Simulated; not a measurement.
In HSE06 (plane waves, PAW), ZnF2 in the rutile structure (P4_2/mnm) relaxes to a = 4.741 Å, c = 3.142 Å. Zn has 6 nearest neighbours from 2.04 Å (octahedral); F has 3 nearest neighbours from 2.04 Å (trigonal planar).

The Kohn–Sham gap is 6.10 eV (indirect). The valence maximum lies at R and the conduction minimum at Γ.

An equation-of-state fit gives a bulk modulus of 1020 kbar. Bader charges are Zn +1.55, F -0.77 e.

Measured, for comparison: gap (eV) 7.50 [temperature not stated; as given in Dominik Kurzydłowski, Anna Oleksiak, Sharad Babu Pillai et al., Inorganic Chemistry (2020), arXiv:1912.01850] against 6.10; a (Å) 4.704 [room temperature; as given in Dominik Kurzydłowski, Anna Oleksiak, Sharad Babu Pillai et al., Inorganic Chemistry (2020), arXiv:1912.01850] against 4.741; c (Å) 3.134 [room temperature; as given in Dominik Kurzydłowski, Anna Oleksiak, Sharad Babu Pillai et al., Inorganic Chemistry (2020), arXiv:1912.01850] against 3.142. The calculation is for a static lattice.

The HSE06 relaxation kept the symmetry of its start. The hybrid was solved on a coarse mesh, the path and, where they were found, the r²SCAN edge points; its band edges are the extreme levels among these.

Potentials: the later of the program's two PAW sets.
